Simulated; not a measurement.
Problem. MgTe (zinc blende, space group No. 216) is relaxed with PBE (plane waves, PAW). What lattice parameters of the conventional cell result?

Solution. a = 6.509 Å.

Problem. Is it a metal or does it have a gap at this level?

Solution. A gap of 2.33 eV, direct.

Measured, for comparison: gap (eV) 3.67 [0 K or low temperature; 2 K; as given in arXiv:1206.3780] against 2.33 (no spin–orbit coupling). The calculation is for a static lattice.

Space group F-43m (zinc blende). The PBE relaxation kept the symmetry of its start. Scalar-relativistic: spin–orbit coupling is off unless named, which matters more the heavier the elements.

Potentials: the later of the program's two PAW sets.
